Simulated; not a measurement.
# CH2B (doublet): PBE, BLYP, r2SCAN, B97M-V, PBE0, B3LYP, wB97M-V, B2PLYP over vertical spin and charge gaps, def2-QZVPP, part 2 of 3

Gaussian basis; def2-QZVPP, all electrons in the functionals, frozen cores in the correlation of double hybrids and RPA. Earlier steps stand in the parts before.

### 14 B97M-V, charge 0, doublet

File in.yaml:

```yaml
crystal:
  periodic: [false, false, false]
  atoms:
    - {symbol: B, position_ang: [0.000000, 0.000000, 0.826501]}
    - {symbol: C, position_ang: [0.000000, 0.000000, -0.555344]}
    - {symbol: H, position_ang: [0.000000, -0.925158, -1.123694]}
    - {symbol: H, position_ang: [0.000000, 0.925158, -1.123694]}
basis:
  gaussian: {orbitals: "def2-QZVPP.json"}
magnetization: {spin_polarized: true, initial_magnetization: 1}
hamiltonian: {xc: {name: B97M-V}}
```

On the command line:

```console
dft run in.yaml --threads 1 --pin off --events-out ev --progress --plain --max-ram 2393MiB
```

What it wrote, cut to the lines that bear on the results:

```text
Functional definition: B97M-V
  name "B97M-V"
  cite "Mardirossian & Head-Gordon, J. Chem. Phys. 142, 074111 (2015) doi:10.1063/1.4907719"
  cite "Becke, J. Chem. Phys. 107, 8554 (1997) doi:10.1063/1.475007"
  cite "Vydrov & Van Voorhis, J. Chem. Phys. 133, 244103 (2010) doi:10.1063/1.3521275"
  # Of w^i u^j: cxij and so on, Table III.
[...]
  gx(w, u) = cx00 + cx01*u + cx02*u^2 + (cx10 + cx11*u)*w
[...]
  gos(w, u) = cos00 + cos01*u + cos03*u^3 + cos10*w + cos32*w^3*u^2
[...]
      + integral(e_c_pw_mod_opposite_spin*gos(b97_w_opposite, b97_u_opposite)) + vv10(b, c)
492 factors; their error is unknown
[...]
mean field -1742.54717412 eV, -64.0374275080 hartree, gradient 7.6e-5 eV, S^2 0.768983; 5 other end points of the search recorded, 0 dependent functions left out
reference -1742.54722940 eV, -64.0374295396 hartree; 7, 6 occupied and 167, 168 virtual orbitals, 492 factors
Total energy: -1742.54722940 eV, -64.0374295396 hartree
```

Run time: 25 s. Hardware: 1 thread of Arm Neoverse V2, shared host; peak memory 0.35 GiB.

From the report: ⟨S²⟩ of the determinant 0.769 (pure doublet: 0.75).

### 15 B97M-V, charge 0, quartet

Edit in.yaml of step 14 so:

```diff
@@ -9,3 +9,3 @@
   gaussian: {orbitals: "def2-QZVPP.json"}
-magnetization: {spin_polarized: true, initial_magnetization: 1}
+magnetization: {spin_polarized: true, initial_magnetization: 3}
 hamiltonian: {xc: {name: B97M-V}}
```

The command is unchanged.

What it wrote, cut to the lines that bear on the results:

```text
Functional definition: B97M-V
  name "B97M-V"
  cite "Mardirossian & Head-Gordon, J. Chem. Phys. 142, 074111 (2015) doi:10.1063/1.4907719"
  cite "Becke, J. Chem. Phys. 107, 8554 (1997) doi:10.1063/1.475007"
  cite "Vydrov & Van Voorhis, J. Chem. Phys. 133, 244103 (2010) doi:10.1063/1.3521275"
  # Of w^i u^j: cxij and so on, Table III.
[...]
  gx(w, u) = cx00 + cx01*u + cx02*u^2 + (cx10 + cx11*u)*w
[...]
  gos(w, u) = cos00 + cos01*u + cos03*u^3 + cos10*w + cos32*w^3*u^2
[...]
      + integral(e_c_pw_mod_opposite_spin*gos(b97_w_opposite, b97_u_opposite)) + vv10(b, c)
492 factors; their error is unknown
[...]
mean field -1740.17852786 eV, -63.9503813635 hartree, gradient 1.5e-5 eV, S^2 3.753485; 0 other end points of the search recorded, 0 dependent functions left out
reference -1740.17859103 eV, -63.9503836849 hartree; 8, 5 occupied and 166, 169 virtual orbitals, 492 factors
Total energy: -1740.17859103 eV, -63.9503836849 hartree
```

Wall time 7.5 s (1 thread of Arm Neoverse V2, shared host); peak memory 0.28 GiB.

From the report: ⟨S²⟩ of the determinant 3.753 (pure quartet: 3.75).

From charge 0, doublet: +2.369 eV.

### 16 B97M-V, charge 1, singlet

Edit in.yaml of step 15 so:

```diff
@@ -9,3 +9,4 @@
   gaussian: {orbitals: "def2-QZVPP.json"}
-magnetization: {spin_polarized: true, initial_magnetization: 3}
+total_charge: 1
+magnetization: {spin_polarized: true, initial_magnetization: 0}
 hamiltonian: {xc: {name: B97M-V}}
```

Same command.

What it wrote, cut to the lines that bear on the results:

```text
Functional definition: B97M-V
  name "B97M-V"
  cite "Mardirossian & Head-Gordon, J. Chem. Phys. 142, 074111 (2015) doi:10.1063/1.4907719"
  cite "Becke, J. Chem. Phys. 107, 8554 (1997) doi:10.1063/1.475007"
  cite "Vydrov & Van Voorhis, J. Chem. Phys. 133, 244103 (2010) doi:10.1063/1.3521275"
  # Of w^i u^j: cxij and so on, Table III.
[...]
  gx(w, u) = cx00 + cx01*u + cx02*u^2 + (cx10 + cx11*u)*w
[...]
  gos(w, u) = cos00 + cos01*u + cos03*u^3 + cos10*w + cos32*w^3*u^2
[...]
      + integral(e_c_pw_mod_opposite_spin*gos(b97_w_opposite, b97_u_opposite)) + vv10(b, c)
492 factors; their error is unknown
[...]
mean field -1732.82444040 eV, -63.6801236342 hartree, gradient 6.4e-6 eV, S^2 1.004115; 7 other end points of the search recorded, 0 dependent functions left out
reference -1732.82449153 eV, -63.6801255131 hartree; 6, 6 occupied and 168, 168 virtual orbitals, 492 factors
Total energy: -1732.82449153 eV, -63.6801255131 hartree
```

Run time: 41 s. Hardware: 1 thread of Arm Neoverse V2, shared host; peak memory 0.35 GiB.

From the report: ⟨S²⟩ of the determinant 1.004 (pure singlet: 0.00). The determinant is far from a pure spin state, so its energy mixes those of several spin states (harmless only where they are near-degenerate, as at dissociation).

From charge 0, doublet: +9.723 eV.

### 17 B97M-V, charge 1, triplet

Edit in.yaml of step 16 so:

```diff
@@ -10,3 +10,3 @@
 total_charge: 1
-magnetization: {spin_polarized: true, initial_magnetization: 0}
+magnetization: {spin_polarized: true, initial_magnetization: 2}
 hamiltonian: {xc: {name: B97M-V}}
```

The command is unchanged.

What it wrote, cut to the lines that bear on the results:

```text
Functional definition: B97M-V
  name "B97M-V"
  cite "Mardirossian & Head-Gordon, J. Chem. Phys. 142, 074111 (2015) doi:10.1063/1.4907719"
  cite "Becke, J. Chem. Phys. 107, 8554 (1997) doi:10.1063/1.475007"
  cite "Vydrov & Van Voorhis, J. Chem. Phys. 133, 244103 (2010) doi:10.1063/1.3521275"
  # Of w^i u^j: cxij and so on, Table III.
[...]
  gx(w, u) = cx00 + cx01*u + cx02*u^2 + (cx10 + cx11*u)*w
[...]
  gos(w, u) = cos00 + cos01*u + cos03*u^3 + cos10*w + cos32*w^3*u^2
[...]
      + integral(e_c_pw_mod_opposite_spin*gos(b97_w_opposite, b97_u_opposite)) + vv10(b, c)
492 factors; their error is unknown
[...]
mean field -1733.17807747 eV, -63.6931195569 hartree, gradient 1.7e-5 eV, S^2 2.004111; 0 other end points of the search recorded, 0 dependent functions left out
reference -1733.17813085 eV, -63.6931215183 hartree; 7, 5 occupied and 167, 169 virtual orbitals, 492 factors
Total energy: -1733.17813085 eV, -63.6931215183 hartree
```

It took 6.5 s on 1 thread of Arm Neoverse V2, shared host; peak memory 0.28 GiB.

From the report: ⟨S²⟩ of the determinant 2.004 (pure triplet: 2.00).

From charge 0, doublet: +9.369 eV.

### 18 PBE0, charge 0, doublet

Edit in.yaml of step 17 so:

```diff
@@ -9,4 +9,4 @@
   gaussian: {orbitals: "def2-QZVPP.json"}
-total_charge: 1
-magnetization: {spin_polarized: true, initial_magnetization: 2}
-hamiltonian: {xc: {name: B97M-V}}
+magnetization: {spin_polarized: true, initial_magnetization: 1}
+hamiltonian: {xc: {name: PBE0}}
+output: {orbitals: {seedname: orbitals}}
```

The command is unchanged.

What it wrote, cut to the lines that bear on the results:

```text
Functional definition: PBE0
  name "PBE0"
  cite "Adamo & Barone, J. Chem. Phys. 110, 6158 (1999) doi:10.1063/1.478522"
  cite "Perdew, Burke & Ernzerhof, Phys. Rev. Lett. 77, 3865 (1996) doi:10.1103/PhysRevLett.77.3865"
  parent pbe
[...]
492 factors; their error is unknown
[...]
mean field -1739.80673070 eV, -63.9367180698 hartree, gradient 1.4e-5 eV, S^2 0.767147; 1 other end points of the search recorded, 0 dependent functions left out
reference -1739.80675955 eV, -63.9367191299 hartree; 7, 6 occupied and 167, 168 virtual orbitals, 492 factors
Total energy: -1739.80675955 eV, -63.9367191299 hartree
```

Wall time 3.4 s (1 thread of Arm Neoverse V2, shared host).

From the report: ⟨S²⟩ of the determinant 0.767 (pure doublet: 0.75).

### 19 PBE0, charge 0, quartet

Edit in.yaml of step 18 so:

```diff
@@ -9,3 +9,3 @@
   gaussian: {orbitals: "def2-QZVPP.json"}
-magnetization: {spin_polarized: true, initial_magnetization: 1}
+magnetization: {spin_polarized: true, initial_magnetization: 3}
 hamiltonian: {xc: {name: PBE0}}
```

Launched as before.

What it wrote, cut to the lines that bear on the results:

```text
Functional definition: PBE0
  name "PBE0"
  cite "Adamo & Barone, J. Chem. Phys. 110, 6158 (1999) doi:10.1063/1.478522"
  cite "Perdew, Burke & Ernzerhof, Phys. Rev. Lett. 77, 3865 (1996) doi:10.1103/PhysRevLett.77.3865"
  parent pbe
[...]
492 factors; their error is unknown
[...]
mean field -1737.55540195 eV, -63.8539832642 hartree, gradient 8.8e-6 eV, S^2 3.752171; 0 other end points of the search recorded, 0 dependent functions left out
reference -1737.55543547 eV, -63.8539844961 hartree; 8, 5 occupied and 166, 169 virtual orbitals, 492 factors
Total energy: -1737.55543547 eV, -63.8539844961 hartree
```

Run time: 2.4 s. Hardware: 1 thread of Arm Neoverse V2, shared host.

From the report: ⟨S²⟩ of the determinant 3.752 (pure quartet: 3.75).

From charge 0, doublet: +2.251 eV.

### 20 PBE0, charge 1, singlet

Edit in.yaml of step 19 so:

```diff
@@ -9,3 +9,4 @@
   gaussian: {orbitals: "def2-QZVPP.json"}
-magnetization: {spin_polarized: true, initial_magnetization: 3}
+total_charge: 1
+magnetization: {spin_polarized: true, initial_magnetization: 0}
 hamiltonian: {xc: {name: PBE0}}
```

Same command.

What it wrote, cut to the lines that bear on the results:

```text
Functional definition: PBE0
  name "PBE0"
  cite "Adamo & Barone, J. Chem. Phys. 110, 6158 (1999) doi:10.1063/1.478522"
  cite "Perdew, Burke & Ernzerhof, Phys. Rev. Lett. 77, 3865 (1996) doi:10.1103/PhysRevLett.77.3865"
  parent pbe
[...]
492 factors; their error is unknown
[...]
mean field -1730.17420949 eV, -63.5827294444 hartree, gradient 9.2e-6 eV, S^2 1.003734; 5 other end points of the search recorded, 0 dependent functions left out
reference -1730.17423598 eV, -63.5827304181 hartree; 6, 6 occupied and 168, 168 virtual orbitals, 492 factors
Total energy: -1730.17423598 eV, -63.5827304181 hartree
```

It took 10 s on 1 thread of Arm Neoverse V2, shared host.

From the report: ⟨S²⟩ of the determinant 1.004 (pure singlet: 0.00). The determinant is far from a pure spin state, so its energy mixes those of several spin states (harmless only where they are near-degenerate, as at dissociation).

From charge 0, doublet: +9.633 eV.

### 21 PBE0, charge 1, triplet

Edit in.yaml of step 20 so:

```diff
@@ -10,3 +10,3 @@
 total_charge: 1
-magnetization: {spin_polarized: true, initial_magnetization: 0}
+magnetization: {spin_polarized: true, initial_magnetization: 2}
 hamiltonian: {xc: {name: PBE0}}
```

The command is unchanged.

What it wrote, cut to the lines that bear on the results:

```text
Functional definition: PBE0
  name "PBE0"
  cite "Adamo & Barone, J. Chem. Phys. 110, 6158 (1999) doi:10.1063/1.478522"
  cite "Perdew, Burke & Ernzerhof, Phys. Rev. Lett. 77, 3865 (1996) doi:10.1103/PhysRevLett.77.3865"
  parent pbe
[...]
492 factors; their error is unknown
[...]
mean field -1730.43591387 eV, -63.5923469030 hartree, gradient 1.6e-5 eV, S^2 2.003458; 0 other end points of the search recorded, 0 dependent functions left out
reference -1730.43594154 eV, -63.5923479201 hartree; 7, 5 occupied and 167, 169 virtual orbitals, 492 factors
Total energy: -1730.43594154 eV, -63.5923479201 hartree
```

Wall time 2.5 s (1 thread of Arm Neoverse V2, shared host).

From the report: ⟨S²⟩ of the determinant 2.003 (pure triplet: 2.00).

From charge 0, doublet: +9.371 eV.

### 22 B3LYP, charge 0, doublet

Edit in.yaml of step 21 so:

```diff
@@ -9,5 +9,3 @@
   gaussian: {orbitals: "def2-QZVPP.json"}
-total_charge: 1
-magnetization: {spin_polarized: true, initial_magnetization: 2}
-hamiltonian: {xc: {name: PBE0}}
-output: {orbitals: {seedname: orbitals}}
+magnetization: {spin_polarized: true, initial_magnetization: 1}
+hamiltonian: {xc: {name: B3LYP}}
```

The command is unchanged.

What it wrote, cut to the lines that bear on the results:

```text
Functional definition: B3LYP
  name "B3LYP"
  cite "Stephens, Devlin, Chabalowski & Frisch, J. Phys. Chem. 98, 11623 (1994) doi:10.1021/j100096a001"
  cite "Becke, Phys. Rev. A 38, 3098 (1988) doi:10.1103/PhysRevA.38.3098"
  cite "Lee, Yang & Parr, Phys. Rev. B 37, 785 (1988) doi:10.1103/PhysRevB.37.785"
  cite "Vosko, Wilk & Nusair, Can. J. Phys. 58, 1200 (1980) doi:10.1139/p80-159"
[...]
492 factors; their error is unknown
[...]
mean field -1742.45499423 eV, -64.0340399597 hartree, gradient 3.8e-5 eV, S^2 0.759561; 1 other end points of the search recorded, 0 dependent functions left out
reference -1742.45519950 eV, -64.0340475032 hartree; 7, 6 occupied and 167, 168 virtual orbitals, 492 factors
Total energy: -1742.45519950 eV, -64.0340475032 hartree
```

Run time: 3.6 s. Hardware: 1 thread of Arm Neoverse V2, shared host.

From the report: ⟨S²⟩ of the determinant 0.760 (pure doublet: 0.75).

### 23 B3LYP, charge 0, quartet

Edit in.yaml of step 22 so:

```diff
@@ -9,3 +9,3 @@
   gaussian: {orbitals: "def2-QZVPP.json"}
-magnetization: {spin_polarized: true, initial_magnetization: 1}
+magnetization: {spin_polarized: true, initial_magnetization: 3}
 hamiltonian: {xc: {name: B3LYP}}
```

The command is unchanged.

What it wrote, cut to the lines that bear on the results:

```text
Functional definition: B3LYP
  name "B3LYP"
  cite "Stephens, Devlin, Chabalowski & Frisch, J. Phys. Chem. 98, 11623 (1994) doi:10.1021/j100096a001"
  cite "Becke, Phys. Rev. A 38, 3098 (1988) doi:10.1103/PhysRevA.38.3098"
  cite "Lee, Yang & Parr, Phys. Rev. B 37, 785 (1988) doi:10.1103/PhysRevB.37.785"
  cite "Vosko, Wilk & Nusair, Can. J. Phys. 58, 1200 (1980) doi:10.1139/p80-159"
[...]
492 factors; their error is unknown
[...]
mean field -1740.00757616 eV, -63.9440990044 hartree, gradient 9.3e-6 eV, S^2 3.751805; 0 other end points of the search recorded, 0 dependent functions left out
reference -1740.00778579 eV, -63.9441067083 hartree; 8, 5 occupied and 166, 169 virtual orbitals, 492 factors
Total energy: -1740.00778579 eV, -63.9441067083 hartree
```

It took 2.7 s on 1 thread of Arm Neoverse V2, shared host.

From the report: ⟨S²⟩ of the determinant 3.752 (pure quartet: 3.75).

From charge 0, doublet: +2.447 eV.

### 24 B3LYP, charge 1, singlet

Edit in.yaml of step 23 so:

```diff
@@ -9,3 +9,4 @@
   gaussian: {orbitals: "def2-QZVPP.json"}
-magnetization: {spin_polarized: true, initial_magnetization: 3}
+total_charge: 1
+magnetization: {spin_polarized: true, initial_magnetization: 0}
 hamiltonian: {xc: {name: B3LYP}}
```

Launched as before.

What it wrote, cut to the lines that bear on the results:

```text
Functional definition: B3LYP
  name "B3LYP"
  cite "Stephens, Devlin, Chabalowski & Frisch, J. Phys. Chem. 98, 11623 (1994) doi:10.1021/j100096a001"
  cite "Becke, Phys. Rev. A 38, 3098 (1988) doi:10.1103/PhysRevA.38.3098"
  cite "Lee, Yang & Parr, Phys. Rev. B 37, 785 (1988) doi:10.1103/PhysRevB.37.785"
  cite "Vosko, Wilk & Nusair, Can. J. Phys. 58, 1200 (1980) doi:10.1139/p80-159"
[...]
492 factors; their error is unknown
[...]
mean field -1732.75290138 eV, -63.6774946235 hartree, gradient 4.9e-6 eV, S^2 1.002763; 5 other end points of the search recorded, 0 dependent functions left out
reference -1732.75309027 eV, -63.6775015651 hartree; 6, 6 occupied and 168, 168 virtual orbitals, 492 factors
Total energy: -1732.75309027 eV, -63.6775015651 hartree
```

Wall time 15 s (1 thread of Arm Neoverse V2, shared host); peak memory 0.27 GiB.

From the report: ⟨S²⟩ of the determinant 1.003 (pure singlet: 0.00). The determinant is far from a pure spin state, so its energy mixes those of several spin states (harmless only where they are near-degenerate, as at dissociation).

From charge 0, doublet: +9.702 eV.

### 25 B3LYP, charge 1, triplet

Edit in.yaml of step 24 so:

```diff
@@ -10,3 +10,3 @@
 total_charge: 1
-magnetization: {spin_polarized: true, initial_magnetization: 0}
+magnetization: {spin_polarized: true, initial_magnetization: 2}
 hamiltonian: {xc: {name: B3LYP}}
```

The command is unchanged.

What it wrote, cut to the lines that bear on the results:

```text
Functional definition: B3LYP
  name "B3LYP"
  cite "Stephens, Devlin, Chabalowski & Frisch, J. Phys. Chem. 98, 11623 (1994) doi:10.1021/j100096a001"
  cite "Becke, Phys. Rev. A 38, 3098 (1988) doi:10.1103/PhysRevA.38.3098"
  cite "Lee, Yang & Parr, Phys. Rev. B 37, 785 (1988) doi:10.1103/PhysRevB.37.785"
  cite "Vosko, Wilk & Nusair, Can. J. Phys. 58, 1200 (1980) doi:10.1139/p80-159"
[...]
492 factors; their error is unknown
[...]
mean field -1732.97325325 eV, -63.6855924055 hartree, gradient 1.6e-5 eV, S^2 2.002577; 0 other end points of the search recorded, 0 dependent functions left out
reference -1732.97344271 eV, -63.6855993679 hartree; 7, 5 occupied and 167, 169 virtual orbitals, 492 factors
Total energy: -1732.97344271 eV, -63.6855993679 hartree
```

Wall time 2.7 s (1 thread of Arm Neoverse V2, shared host).

From the report: ⟨S²⟩ of the determinant 2.003 (pure triplet: 2.00).

From charge 0, doublet: +9.482 eV.

(Part 2 of 3 ends here.)
